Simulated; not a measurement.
### Question
BeSe (zinc blende, F-43m) is relaxed with PBE (plane waves, PAW). What lattice parameters of the conventional cell result?

### Answer
a = 5.178 Å.

### Question
Is it a metal or does it have a gap at this level?

### Answer
A gap of 2.67 eV, indirect.

Measured, for comparison: gap (eV) 4.00 [temperature not stated; as given in arXiv:1807.05623] against 2.67 (no spin–orbit coupling); a (Å) 5.139 [temperature not stated; as given in Fabio Bernardini, Maria Peressi, Vincenzo Fiorentini, Physical review. B, Condensed matter (2000), arXiv:cond-mat/0007180] against 5.178. The calculation is for a static lattice.

The PBE relaxation kept the symmetry of its start. Spin–orbit coupling is left out wherever it is not named.

Potentials: the later of the program's two PAW sets.
